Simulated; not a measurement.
# SiPH (singlet): correlated methods under varied settings

Aim: run SiPH (singlet) at one geometry under a spread of methods and options, and see what each costs and gives.

Program: an electronic-structure code, Gaussian basis. Level of theory: the settings change from run to run. These are calculated values, not measurements.

9 further runs of the same task are left out: 5 that didn't finish, 4 set aside as unsound or not needed.

## Step 1: The geometry

The geometry is a PBE0/def2-TZVP stationary point (not a proven minimum).

3 atoms, charge 0, spin multiplicity 1.

Atoms are counted from 1 here; the program's logs count them from 0.

Bond lengths: Si1–P2 2.045 Å, P2–H3 1.492 Å. Angles: Si1–P2–H3 60.6°.

## Step 2: BCCD on RHF/def2-SVP

Contents of in.yaml:

```yaml
crystal:
  periodic: [false, false, false]
  atoms:
    - {symbol: Si, position_ang: [0.000000, -0.009804, 1.076668]}
    - {symbol: P, position_ang: [0.000000, -0.032609, -0.968123]}
    - {symbol: H, position_ang: [0.000000, 1.275240, -0.250352]}
basis:
  gaussian: {orbitals: def2-SVP}
magnetization: {spin_polarized: false}
correlation: {method: bccd, electrons: outside_noble_gas, diis_vectors: 1}
scf: {lower_state_search: off}
output: {forces: true}
```

Launch:

```console
$ dft run in.yaml --threads 1 --pin off --events-out ev --progress --plain --max-ram 2393MiB
```

Standard output, cut to the lines that bear on the results:

```text
Functional definition: HF
  name "HF"
  cite "Fock, Z. Phys. 61, 126 (1930) doi:10.1007/BF01340294"
  parent pbe
[...]
377 factors; integrals over basis functions are off by at most 1.3e-3 eV
[...]
mean field -17142.89997373 eV, -629.9899541596 hartree, gradient 6.2e-6 eV, S^2 0.000000; 0 other end points of the search recorded, 0 dependent functions left out; unrestricted orbitals would lower it
10 core orbitals not correlated: weight in the atoms' cores, before any rotation towards them, 1.000 or more for the frozen orbitals, at most 0.000 for the correlated occupied ones
reference -17142.89997373 eV, -629.9899541596 hartree; 5, 5 occupied and 26, 26 virtual orbitals, 377 factors
second order -5.36815129 eV of doubles, -0.00000000 eV of singles
cycle   1  -5.84947565 eV  change   -4.8e-1 eV  update   8.5e-2
[...]
cycle  21  -6.12336315 eV  change    4.3e-7 eV  update   2.8e-6
[...]
Total energy: -17149.02333688 eV, -630.2149836050 hartree
Atom 0 at     0.000000    -0.009804     1.076668 Å, force    -0.000000    -0.005808     0.337284 eV/Å
Atom 1 at     0.000000    -0.032609    -0.968123 Å, force    -0.000000     0.014200    -0.317711 eV/Å
Atom 2 at     0.000000     1.275240    -0.250352 Å, force     0.000000    -0.008392    -0.019573 eV/Å
Dipole moment:    -0.000000    -0.009701     0.137442 e Å
Checks for a lower state left out: starts, cluster_reference, orbital_swaps, neighbouring_geometries, increment
```

Wall time 3.6 s (1 thread of Intel Xeon at 2.50GHz, shared host).

From the report: correlation -6.1234 eV; largest double amplitude 0.13.

## Step 3: MRCISD+Q(relaxed)(10,7)/STO-3G

Contents of in.yaml:

```yaml
crystal:
  periodic: [false, false, false]
  atoms:
    - {symbol: Si, position_ang: [0.000000, -0.009804, 1.076668]}
    - {symbol: P, position_ang: [0.000000, -0.032609, -0.968123]}
    - {symbol: H, position_ang: [0.000000, 1.275240, -0.250352]}
basis:
  gaussian: {orbitals: STO-3G}
correlation: {method: fic_mrcisd_q_relaxed, electrons: outside_noble_gas, active_space: {window: {electrons: 10, orbitals: 7}}}
scf: {lower_state_search: full}
```

Same command.

Standard output, cut to the lines that bear on the results:

```text
Functional definition: HF
  name "HF"
  cite "Fock, Z. Phys. 61, 126 (1930) doi:10.1007/BF01340294"
  parent pbe
[...]
202 factors; integrals over basis functions are off by at most 4.1e-5 eV
[...]
mean field -16951.84882278 eV, -622.9689538613 hartree, gradient 8.1e-6 eV, S^2 0.000000; 0 other end points of the search recorded, 0 dependent functions left out; unrestricted orbitals would lower it
reference -16951.84882278 eV, -622.9689538613 hartree; 15, 15 occupied and 4, 4 virtual orbitals, 202 factors
state -16953.80301016 eV, -623.0407689228 hartree
contracted CI cycle   1: correlation 0.00000000 eV, 0.0000000000 hartree, residual 6.41e0 eV
contracted CI cycle   2: correlation -1.18318462 eV, -0.0434812328 hartree, residual 1.85e0 eV
contracted CI cycle   3: correlation -1.27268086 eV, -0.0467701590 hartree, residual 8.62e-1 eV
contracted CI cycle   4: correlation -1.29253403 eV, -0.0474997495 hartree, residual 3.73e-1 eV
contracted CI cycle   5: correlation -1.29609341 eV, -0.0476305544 hartree, residual 1.72e-1 eV
contracted CI cycle   6: correlation -1.29695274 eV, -0.0476621340 hartree, residual 7.55e-2 eV
contracted CI cycle   7: correlation -1.29713020 eV, -0.0476686555 hartree, residual 3.75e-2 eV
contracted CI cycle   8: correlation -1.29717634 eV, -0.0476703514 hartree, residual 1.56e-2 eV
contracted CI cycle   9: correlation -1.29718292 eV, -0.0476705929 hartree, residual 6.90e-3 eV
contracted CI cycle  10: correlation -1.29718414 eV, -0.0476706377 hartree, residual 3.29e-3 eV
contracted CI cycle  11: correlation -1.29718441 eV, -0.0476706478 hartree, residual 1.45e-3 eV
state -16953.80301016 eV, -623.0407689228 hartree; corrected -16955.16032600 eV, -623.0906493600 hartree
Total energy: -16955.16032600 eV, -623.0906493600 hartree
```

Run time: 3.5 s. Hardware: 1 thread of Intel Xeon at 2.50GHz, shared host.

From the report: 221 determinants; active occupations 2.00, 2.00, 1.99, 1.96, 1.87, 0.14, 0.05.

## Step 4: CCSD(T)/cc-pVTZ

Contents of in.yaml:

```yaml
crystal:
  periodic: [false, false, false]
  atoms:
    - {symbol: Si, position_ang: [0.000000, -0.009804, 1.076668]}
    - {symbol: P, position_ang: [0.000000, -0.032609, -0.968123]}
    - {symbol: H, position_ang: [0.000000, 1.275240, -0.250352]}
basis:
  gaussian: {orbitals: cc-pVTZ}
magnetization: {spin_polarized: false}
hamiltonian: {xc: {name: PBE0}, pseudopotentials: {relativity: none}}
correlation: {method: ccsd_t, electrons: outside_noble_gas}
accuracy: high
```

Launched as before.

Standard output, cut to the lines that bear on the results:

```text
Functional definition: PBE0
  name "PBE0"
  cite "Adamo & Barone, J. Chem. Phys. 110, 6158 (1999) doi:10.1063/1.478522"
  cite "Perdew, Burke & Ernzerhof, Phys. Rev. Lett. 77, 3865 (1996) doi:10.1103/PhysRevLett.77.3865"
  parent pbe
[...]
1293 factors; integrals over basis functions are off by at most 3.7e-9 eV
[...]
mean field -17174.74974990 eV, -631.1604118452 hartree, gradient 4.9e-8 eV, S^2 0.000000; 0 other end points of the search recorded, 0 dependent functions left out
10 core orbitals not correlated: weight in the atoms' cores, before any rotation towards them, 1.000 or more for the frozen orbitals, at most 0.000 for the correlated occupied ones
reference -17148.80133135 eV, -630.2068250519 hartree; 5, 5 occupied and 67, 67 virtual orbitals, 1293 factors
second order -7.02008168 eV of doubles, -0.15280067 eV of singles
cycle   1  -7.30825672 eV  change   -1.4e-1 eV  update   8.5e-2
[...]
cycle  24  -7.61906614 eV  change   5.9e-10 eV  update  8.1e-10
perturbative correction -0.49116600 eV, -0.0180500174 hartree
Total energy: -17156.91156348 eV, -630.5048705856 hartree
```

It took 18 s on 1 thread of Intel Xeon at 2.50GHz, shared host; peak memory 0.32 GiB.

From the report: correlation -8.1102 eV; T1 0.008; largest double amplitude 0.10. The orbitals are Kohn-Sham ones, so correlation energy and T1 don't compare with those on Hartree-Fock orbitals.

## Step 5: CCSD(T) on UHF/STO-3G

Contents of in.yaml:

```yaml
crystal:
  periodic: [false, false, false]
  atoms:
    - {symbol: Si, position_ang: [0.000000, -0.009804, 1.076668]}
    - {symbol: P, position_ang: [0.000000, -0.032609, -0.968123]}
    - {symbol: H, position_ang: [0.000000, 1.275240, -0.250352]}
basis:
  gaussian: {orbitals: STO-3G}
magnetization: {spin_polarized: true, initial_magnetization: 0}
correlation: {method: ccsd_t, electrons: valence, diis_vectors: 2}
```

The command is unchanged.

Standard output, cut to the lines that bear on the results:

```text
Functional definition: HF
  name "HF"
  cite "Fock, Z. Phys. 61, 126 (1930) doi:10.1007/BF01340294"
  parent pbe
[...]
202 factors; integrals over basis functions are off by at most 4.1e-5 eV
[...]
mean field -16952.14207866 eV, -622.9797308161 hartree, gradient 2.7e-6 eV, S^2 0.558031; 10 other end points of the search recorded, 0 dependent functions left out
determinant -16952.14207866 eV, -622.9797308161 hartree, with singles and doubles -16954.99637337 eV, -623.0846242121 hartree
determinant -16949.68628311 eV, -622.8894819944 hartree, with singles and doubles -16951.57734472 eV, -622.9589772267 hartree
determinant -16948.96261528 eV, -622.8628876921 hartree, with singles and doubles -16950.90682203 eV, -622.9343359724 hartree
determinant -16948.76236331 eV, -622.8555285678 hartree, with singles and doubles -16951.33040669 eV, -622.9499024214 hartree
determinant -16951.84882278 eV, -622.9689538613 hartree, with singles and doubles -16954.98406734 eV, -623.0841719738 hartree
determinant -16952.14207866 eV, -622.9797308161 hartree, with singles and doubles -16955.02694996 eV, -623.0857478810 hartree
determinant -16951.84882278 eV, -622.9689538613 hartree, with singles and doubles -16954.98395265 eV, -623.0841677589 hartree
10 core orbitals not correlated: weight in the atoms' cores, before any rotation towards them, 1.000 or more for the frozen orbitals, at most 0.000 for the correlated occupied ones
reference -16952.14207866 eV, -622.9797308161 hartree; 5, 5 occupied and 4, 4 virtual orbitals, 202 factors
second order -1.75034433 eV of doubles, -0.00000000 eV of singles
cycle   1  -2.88487357 eV  change   -2.3e-6 eV  update   3.0e-6
perturbative correction -0.06748440 eV, -0.0024800060 hartree
Total energy: -16955.09443663 eV, -623.0882279705 hartree
```

Wall time 6.5 s (1 thread of Intel Xeon at 2.50GHz, shared host).

From the report: ⟨S²⟩ of the determinant 0.558 (pure singlet: 0.00); correlation -2.9524 eV; T1 0.102; largest double amplitude 0.29. The determinant is far from a pure spin state, so its energy mixes those of several spin states (harmless only where they are near-degenerate, as at dissociation).

## Step 6: HF/def2-mTZVP

Contents of in.yaml:

```yaml
crystal:
  periodic: [false, false, false]
  atoms:
    - {symbol: Si, position_ang: [0.000000, -0.009804, 1.076668]}
    - {symbol: P, position_ang: [0.000000, -0.032609, -0.968123]}
    - {symbol: H, position_ang: [0.000000, 1.275240, -0.250352]}
basis:
  gaussian: {orbitals: def2-mTZVP}
magnetization: {spin_polarized: false}
hamiltonian: {xc: hf}
accuracy: high
output: {orbitals: {seedname: orbitals}}
```

The command is unchanged.

Standard output:

```text
Functional definition: HF
  name "HF"
  cite "Fock, Z. Phys. 61, 126 (1930) doi:10.1007/BF01340294"
  parent pbe
  exchange = exact_x
  correlation = 0
804 factors; integrals over basis functions are off by at most 3.5e-9 eV
mean field evaluation 1: about -17147.4036 eV, gradient 1.3e1 eV
mean field evaluation 2: about -17147.4121 eV, gradient 1.3e1 eV
mean field evaluation 4: about -17148.2071 eV, gradient 1.6e0 eV
mean field evaluation 8: about -17148.2261 eV, gradient 2.2e-4 eV
mean field -17148.22613529 eV, -630.1856869866 hartree, gradient 1.9e-8 eV, S^2 0.000000; 0 other end points of the search recorded, 0 dependent functions left out
reference -17148.22613529 eV, -630.1856869866 hartree; 15, 15 occupied and 32, 32 virtual orbitals, 804 factors
Total energy: -17148.22613529 eV, -630.1856869866 hartree
```

Run time: 1.5 s. Hardware: 1 thread of Intel Xeon at 2.50GHz, shared host.

## Step 7: CCSD(T) on UHF/def2-SVPD

Contents of in.yaml:

```yaml
crystal:
  periodic: [false, false, false]
  atoms:
    - {symbol: Si, position_ang: [0.000000, -0.009804, 1.076668]}
    - {symbol: P, position_ang: [0.000000, -0.032609, -0.968123]}
    - {symbol: H, position_ang: [0.000000, 1.275240, -0.250352]}
basis:
  gaussian: {orbitals: def2-SVPD, fitting: {mean_field: def2-universal-jkfit}}
magnetization: {spin_polarized: true, initial_magnetization: 0}
correlation: {method: ccsd_t, electrons: outside_noble_gas}
accuracy: high
```

The command is unchanged.

Standard output, cut to the lines that bear on the results:

```text
Functional definition: HF
  name "HF"
  cite "Fock, Z. Phys. 61, 126 (1930) doi:10.1007/BF01340294"
  parent pbe
[...]
274 factors; integrals over basis functions are off by at most 3.5e-1 eV
[...]
mean field -17143.04833658 eV, -629.9954063937 hartree, gradient 1.6e-8 eV, S^2 0.054941; 11 other end points of the search recorded, 0 dependent functions left out
determinant -17143.04833658 eV, -629.9954063937 hartree, with singles and doubles -17149.49398724 eV, -630.2322796865 hartree
determinant -17140.74939246 eV, -629.9109217556 hartree, with singles and doubles -17146.48443504 eV, -630.1216806830 hartree
determinant -17140.30416480 eV, -629.8945599411 hartree, with singles and doubles -17146.45044640 eV, -630.1204316237 hartree
determinant -17140.09543601 eV, -629.8868892995 hartree, with singles and doubles -17146.06608232 eV, -630.1063065043 hartree
determinant -17143.04716622 eV, -629.9953633837 hartree, with singles and doubles -17149.49934812 eV, -630.2324766953 hartree
determinant -17143.04833658 eV, -629.9954063937 hartree, with singles and doubles -17149.49000633 eV, -630.2321333906 hartree
determinant -17143.04716622 eV, -629.9953633837 hartree, with singles and doubles -17149.49219700 eV, -630.2322138964 hartree
10 core orbitals not correlated: weight in the atoms' cores, before any rotation towards them, 1.000 or more for the frozen orbitals, at most 0.000 for the correlated occupied ones
reference -17143.04716622 eV, -629.9953633837 hartree; 5, 5 occupied and 41, 41 virtual orbitals, 274 factors
second order -5.67152822 eV of doubles, -0.00000000 eV of singles
cycle   1  -6.44503170 eV  change   -9.2e-7 eV  update   3.0e-6
[...]
cycle  15  -6.44503098 eV  change   8.9e-12 eV  update  7.4e-10
perturbative correction -0.34903995 eV, -0.0128269816 hartree
Total energy: -17149.84123715 eV, -630.2450408852 hartree
```

Wall time 22 s (1 thread of Intel Xeon at 2.50GHz, shared host).

From the report: ⟨S²⟩ of the determinant 0.000 (pure singlet: 0.00); correlation -6.7941 eV; T1 0.019; largest double amplitude 0.11.

## Step 8: MP2 on RHF/aug-cc-pVDZ

Contents of in.yaml:

```yaml
crystal:
  periodic: [false, false, false]
  atoms:
    - {symbol: Si, position_ang: [0.000000, -0.009804, 1.076668]}
    - {symbol: P, position_ang: [0.000000, -0.032609, -0.968123]}
    - {symbol: H, position_ang: [0.000000, 1.275240, -0.250352]}
basis:
  gaussian: {orbitals: aug-cc-pVDZ}
magnetization: {spin_polarized: false}
correlation: {method: mp2, electrons: outside_noble_gas}
```

Launched as before.

Standard output:

```text
Functional definition: HF
  name "HF"
  cite "Fock, Z. Phys. 61, 126 (1930) doi:10.1007/BF01340294"
  parent pbe
  exchange = exact_x
  correlation = 0
644 factors; integrals over basis functions are off by at most 9.6e-4 eV
mean field evaluation 1: about -17147.7706 eV, gradient 1.3e1 eV
mean field evaluation 2: about -17147.7712 eV, gradient 1.3e1 eV
mean field evaluation 4: about -17148.5406 eV, gradient 1.6e0 eV
mean field evaluation 8: about -17148.5609 eV, gradient 9.2e-4 eV
mean field -17148.56086778 eV, -630.1979881788 hartree, gradient 1.6e-6 eV, S^2 0.000000; 0 other end points of the search recorded, 0 dependent functions left out; unrestricted orbitals would lower it
mean field evaluation 16: about -17148.5518 eV, gradient 2.0e-1 eV
10 core orbitals not correlated: weight in the atoms' cores, before any rotation towards them, 1.000 or more for the frozen orbitals, at most 0.000 for the correlated occupied ones
reference -17148.56086778 eV, -630.1979881788 hartree; 5, 5 occupied and 48, 48 virtual orbitals, 644 factors
second order -5.67122371 eV of doubles, -0.00000000 eV of singles
Total energy: -17154.23209148 eV, -630.4064018059 hartree
```

It took 2.2 s on 1 thread of Intel Xeon at 2.50GHz, shared host.

## Step 9: CCSD on RHF/cc-pVTZ

Edit in.yaml of step 8 so:

```diff
@@ -7,4 +7,7 @@
 basis:
-  gaussian: {orbitals: aug-cc-pVDZ}
+  gaussian: {orbitals: cc-pVTZ}
 magnetization: {spin_polarized: false}
-correlation: {method: mp2, electrons: outside_noble_gas}
+correlation: {method: ccsd, electrons: outside_noble_gas}
+accuracy: high
+scf: {lower_state_search: off}
+output: {forces: true}
```

The command is unchanged.

Standard output, cut to the lines that bear on the results:

```text
Functional definition: HF
  name "HF"
  cite "Fock, Z. Phys. 61, 126 (1930) doi:10.1007/BF01340294"
  parent pbe
[...]
1293 factors; integrals over basis functions are off by at most 3.7e-9 eV
[...]
mean field -17149.10701582 eV, -630.2180587491 hartree, gradient 9.9e-8 eV, S^2 0.000000; 0 other end points of the search recorded, 0 dependent functions left out; unrestricted orbitals would lower it
10 core orbitals not correlated: weight in the atoms' cores, before any rotation towards them, 1.000 or more for the frozen orbitals, at most 0.000 for the correlated occupied ones
reference -17149.10701582 eV, -630.2180587491 hartree; 5, 5 occupied and 67, 67 virtual orbitals, 1293 factors
second order -6.72754007 eV of doubles, -0.00000000 eV of singles
cycle   1  -7.12605532 eV  change   -4.0e-1 eV  update   8.5e-2
[...]
cycle  24  -7.43806206 eV  change   1.5e-10 eV  update  9.5e-10
[...]
Total energy: -17156.54507788 eV, -630.4914024880 hartree
Atom 0 at     0.000000    -0.009804     1.076668 Å, force    -0.000000    -0.017400     0.318203 eV/Å
Atom 1 at     0.000000    -0.032609    -0.968123 Å, force     0.000000     0.024980    -0.281290 eV/Å
Atom 2 at     0.000000     1.275240    -0.250352 Å, force     0.000000    -0.007580    -0.036914 eV/Å
Dipole moment:    -0.000000    -0.025763     0.189433 e Å
Checks for a lower state left out: starts, cluster_reference, orbital_swaps, neighbouring_geometries, increment
```

Run time: 29 s. Hardware: 1 thread of Intel Xeon at 2.50GHz, shared host; peak memory 0.4 GiB.

From the report: correlation -7.4381 eV; T1 0.019; largest double amplitude 0.10.

## Step 10: CCSD(T) on UHF/cc-pVDZ

Contents of in.yaml:

```yaml
crystal:
  periodic: [false, false, false]
  atoms:
    - {symbol: Si, position_ang: [0.000000, -0.009804, 1.076668]}
    - {symbol: P, position_ang: [0.000000, -0.032609, -0.968123]}
    - {symbol: H, position_ang: [0.000000, 1.275240, -0.250352]}
basis:
  gaussian: {orbitals: cc-pVDZ, fitting: {mean_field: def2-universal-jkfit}}
magnetization: {spin_polarized: true, initial_magnetization: 0}
correlation: {method: ccsd_t, electrons: valence}
```

Launched as before.

Standard output, cut to the lines that bear on the results:

```text
Functional definition: HF
  name "HF"
  cite "Fock, Z. Phys. 61, 126 (1930) doi:10.1007/BF01340294"
  parent pbe
[...]
274 factors; integrals over basis functions are off by at most 3.4e-1 eV
[...]
mean field -17148.45567467 eV, -630.1941224034 hartree, gradient 3.0e-6 eV, S^2 0.064438; 11 other end points of the search recorded, 0 dependent functions left out
determinant -17148.45567467 eV, -630.1941224034 hartree, with singles and doubles -17154.64708356 eV, -630.4216524835 hartree
determinant -17146.12928952 eV, -630.1086293260 hartree, with singles and doubles -17151.62558765 eV, -630.3106145567 hartree
determinant -17145.73899627 eV, -630.0942863136 hartree, with singles and doubles -17151.62423656 eV, -630.3105649053 hartree
determinant -17145.52745018 eV, -630.0865121383 hartree, with singles and doubles -17151.20726707 eV, -630.2952415590 hartree
determinant -17148.45402048 eV, -630.1940616131 hartree, with singles and doubles -17154.65117657 eV, -630.4218028989 hartree
determinant -17148.45567467 eV, -630.1941224034 hartree, with singles and doubles -17154.64858810 eV, -630.4217077742 hartree
determinant -17148.45402048 eV, -630.1940616131 hartree, with singles and doubles -17154.65103792 eV, -630.4217978036 hartree
10 core orbitals not correlated: weight in the atoms' cores, before any rotation towards them, 1.000 or more for the frozen orbitals, at most 0.000 for the correlated occupied ones
reference -17148.45402048 eV, -630.1940616131 hartree; 5, 5 occupied and 26, 26 virtual orbitals, 274 factors
second order -5.41871574 eV of doubles, -0.00000000 eV of singles
cycle   1  -6.19700944 eV  change    8.0e-6 eV  update   4.6e-6
cycle   2  -6.19700121 eV  change    8.2e-6 eV  update   3.2e-6
perturbative correction -0.30195705 eV, -0.0110967169 hartree
Total energy: -17154.95297875 eV, -630.4328939242 hartree
```

It took 12 s on 1 thread of Intel Xeon at 2.50GHz, shared host.

From the report: ⟨S²⟩ of the determinant 0.000 (pure singlet: 0.00); correlation -6.4990 eV; T1 0.020; largest double amplitude 0.12.

## Step 11: The runs in one table

```
                             level         correlated  functions  energy (eV)   time
              BCCD on RHF/def2-SVP  outside noble gas         41  -17149.0233  3.6 s
    MRCISD+Q(relaxed)(10,7)/STO-3G  outside noble gas         19  -16955.1603  3.5 s
CCSD(T)/cc-pVTZ (on PBE0 orbitals)  outside noble gas         82  -17156.9116   18 s
             CCSD(T) on UHF/STO-3G            valence         19  -16955.0944  6.5 s
                     HF/def2-mTZVP                            47  -17148.2261  1.5 s
          CCSD(T) on UHF/def2-SVPD  outside noble gas         56  -17149.8412   22 s
            MP2 on RHF/aug-cc-pVDZ  outside noble gas         63  -17154.2321  2.2 s
               CCSD on RHF/cc-pVTZ  outside noble gas         82  -17156.5451   29 s
            CCSD(T) on UHF/cc-pVDZ            valence         41  -17154.9530   12 s
```

## Step 12: Summary of results

| quantity | value |
| --- | --- |
| runs | 9 |
| quickest | HF/def2-mTZVP, 1.5 s |
| slowest | CCSD on RHF/cc-pVTZ, 29 s |

In words: Total energies in different bases, with other cores or another treatment of relativity can't be set against each other. CCSD on RHF/cc-pVTZ took 20 times as long as HF/def2-mTZVP; the jobs differ in more than the method.
